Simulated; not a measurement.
# C²⁺ in [He] 2s2: an all-electron calculation

Wanted: eigenvalues, radial structure and energy terms of the carbon ion C2+.

Method: non-relativistic Kohn-Sham, PBEsol, spin-unpolarised, spherical densities, point nucleus. Code: a radial shooting solver on a logarithmic mesh, Libxc functionals.

**1. What is computed**

- element: carbon (Z = 6)
- charge: +2
- electrons: 4
- configuration: [He] 2s2

The outer shells:

C²⁺
```
[He] core
2s [↑↓]
```

**2. The run**

Input:

```text
Z 6
configuration [He] 2s2 2p0 3s0
relativity non-relativistic
functional pbe_sol,pbe_sol
spin unpolarised
nucleus point
```

On the command line:

```
python run_ks.py task.json out
```

This one command runs every case of the session in turn.

**Question.** What will this run give?

As calculated:

```
                        quantity                value
                    total energy    -36.29753 hartree
exchange-correlation share of it              11.53 %
                            −T/E               0.9972
          highest occupied level       2s, -40.160 eV
    most extended occupied level  2s, <r> = 1.36 bohr
 radius at density 0.001 e/bohr³            2.80 bohr
    maxima of the radial density                    2
         ionisation energy, NIST     47.888 (exp.) eV
```

The radial density shows 2 maxima for 2 occupied principal shells. −T/E = 0.9972, near the virial value of 1. The top level binds by 40.160 eV, 84 % of the NIST ionisation energy of 47.888 eV; the potential of a semilocal functional falls off too fast, so its top eigenvalue is too shallow. 

**Sources of the measured values.**

From NIST: ionisation energy of C²⁺ 47.8878 eV.

Timing: the run behind this took 0.03 s of wall time on one thread (processor not recorded).
